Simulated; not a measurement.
Ag2O in space group Pn-3m (No. 224; Ag on 4c, O on 2a), PBE in a plane-wave PAW code, all energies at zero smearing, with the estimated change up to a 700 eV cutoff added, with one set of potentials and settings (totals compare only within such a set). Cell of 6 atoms (4 Ag, 2 O): -31492.710 eV.

```tsv
element	reference phase	E (eV/atom)
Ag	R-3m, 3 atoms in the cell	-7590.5531
O	C2/m, 4 atoms in the cell, spin-polarised	-565.0000
```

Formation energy per atom, worked out: (-31492.710 − 4×(-7590.5531) − 2×(-565.0000))/6 = -0.083 eV/atom (-8 kJ per mol of atoms), at 0 K, without zero-point energy or fitted corrections.

Measured, for comparison: ΔH_f (eV/atom) -0.11 [room temperature; 298 K; as given in arXiv:1811.08952] against -0.08. The calculation is for a static lattice.

The cell was relaxed with PBE under the symmetry of its start. No spin polarisation was allowed. The references are the lowest solids computed at this level, not always the standard phases (solids in place of the gases).

Potentials: the later of the program's two PAW sets.
